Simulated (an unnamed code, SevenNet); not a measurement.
**Cubic perovskite BaSnO3: properties by level of theory**

Reference values: lattice constant a 4.116 Å (measured, temperature not stated, not corrected to a static lattice; as tabulated in Lee et al. (2017), arXiv:1707.09778).

| level (code) | lattice parameter a (Å) | bulk modulus B0 (GPa) |
|---|---|---|
| SevenNet-0 (SevenNet) | 4.187 | [?] |
| SevenNet-l3i5 (SevenNet) | 4.187 | 139 |
| LDA (unnamed code) | 4.083 | 166 |
| PBE+SOC (unnamed code) | 4.176 | 133 |
| PBEsol (unnamed code) | 4.122 | 151 |

### Question
Fill in the missing entries.

### Answer

- SevenNet-0 (SevenNet), bulk modulus B0 (GPa): 135

Machine-learned potentials (SevenNet-0, SevenNet-l3i5) are trained on DFT data, which may include these solids.

Caveats: the relaxation could not lower the start's symmetry, so the cell can be a saddle point above a distorted one (SevenNet-0, SevenNet-l3i5, LDA, PBE+SOC, PBEsol). The unnamed code's density-functional and Hartree–Fock values are scalar-relativistic unless marked +SOC, with PAW data made under PBE.

Static lattice: no zero-point or thermal effects.

The unnamed code is a program for electronic structure.
